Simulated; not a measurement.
With the unnamed program at the PBEsol level (PAW), Co in the hcp (Mg type) structure (P6_3/mmc) relaxes to a = 2.456 Å, c = 3.968 Å. Co has 12 nearest neighbours from 2.44 Å (anticuboctahedral).

Electronic character: metallic (no gap). The magnetic state found is ferromagnetic.

Measured, for comparison: V (Å³/atom) 10.96 [static lattice; 0 K; as given in K. Lejaeghere, V. Van Speybroeck, G. Van Oost et al., Critical reviews in solid state and materials sciences (2013), arXiv:1204.2733] against 10.36. The calculation is for a static lattice.

The cell was relaxed with PBEsol under the symmetry of its start. The final state is ferromagnetic, chosen from 5 collinear starts compared on coarse meshes (ties went to the first, and starts can fall back to one state), not a proven ground state. Textbook magnetic order: ferromagnetic. Axis ratios of metals converge slowly with the k-mesh, so a and c are less sure than the volume.

Potentials: the earlier of the program's two PAW sets. The files were generated under PBE; for other functionals the program regenerates the frozen cores, and for LDA and PBEsol the local potential too.
